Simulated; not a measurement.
**Rock-salt LiI, formation enthalpy**

Reference value: -1.400 eV/atom (measured, 298 K, copied from a table, unchecked, no zero-point or thermal correction; as tabulated in Wang et al. (2021), doi:10.1038/s41598-021-94550-5).

| level (code) | value (eV/atom) |
|---|---|
| LDA | -1.246 |
| PBE | ___ |
| PBEsol | -1.219 |
| r²SCAN | ___ |
| HSE06 | -1.330 |
| PBE0 | -1.346 |

**Question.** Some entries are withheld; supply them.

**Answer.** 
- PBE, value (eV/atom): -1.202
- r²SCAN, value (eV/atom): -1.367

Differences against the reference: LDA +0.154 eV/atom, PBE +0.198 eV/atom, PBEsol +0.181 eV/atom, r²SCAN +0.033 eV/atom, HSE06 +0.070 eV/atom, PBE0 +0.054 eV/atom.

Of these levels r²SCAN (+0.033 eV/atom) comes nearest. Farthest off: PBE (+0.198 eV/atom). Within 0.3 eV/atom: LDA, PBE, PBEsol, r²SCAN, HSE06, PBE0. All 6 levels lie above the reference.

The measured value isn't corrected to a static lattice, so vibrations enter the comparison.  Density-functional levels without +SOC have no spin–orbit coupling, which shifts binding energies of heavy elements. Under PBE and HSE06, which lack dispersion, the solid iodine that serves as reference relaxed to a cell well above its measured volume. Each level is taken at its own relaxed cell. Cutoffs and k meshes differ between the levels. The program's density-functional and Hartree–Fock values are scalar-relativistic unless marked +SOC, with PAW data made under PBE.

Differences are worked out from the printed values.
